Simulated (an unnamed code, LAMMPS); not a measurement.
Ladder of methods for the static dielectric constant of zinc-blende ZnS

Reference value: 8 (measured, 300 K, no zero-point or thermal correction; as tabulated in Rakita et al. (2019), arXiv:1907.03971).

```
level (code)                                   value  cell (Å³/atom)  difference (%)
---------------------------------------------  -----  --------------  --------------
ionic model grunwald2012 (rigid ions, LAMMPS)   2.14           20.54             -73
ionic model hamad2002 (shell model, LAMMPS)     6.24           19.84             -22
LDA (unnamed code)                                    8.81           18.57           +10.1
PBE (unnamed code)                                    9.38           20.16           +17.3
PBEsol (unnamed code)                                 9.00           19.21           +12.5
r²SCAN (unnamed code)                                 8.52           19.56            +6.5
```

Leaving aside ionic model grunwald2012, ionic model hamad2002, which can be fitted to such values or carry a doubt: The best agreement in this table is that of r²SCAN (+6.5 %). PBE (+17.3 %) misses by most. Within 20 %: LDA, PBE, PBEsol, r²SCAN. All 4 levels lie above the reference.

The measured value isn't corrected to a static lattice, so vibrations enter the comparison.  Rigid ions have no electronic screening (ε∞ = 1). Each level is taken at its own relaxed cell. Cutoffs differ between the levels. The unnamed code's density-functional and Hartree–Fock values are scalar-relativistic unless marked +SOC, with PAW data made under PBE.

Empirical potentials (ionic model grunwald2012, ionic model hamad2002) are fitted to chosen data, which need not cover the solid at hand: agreement can be built in, and what lay outside the fit can be far off.

Differences are worked out from the printed values.

The unnamed code is a quantum-chemistry and plane-wave program.
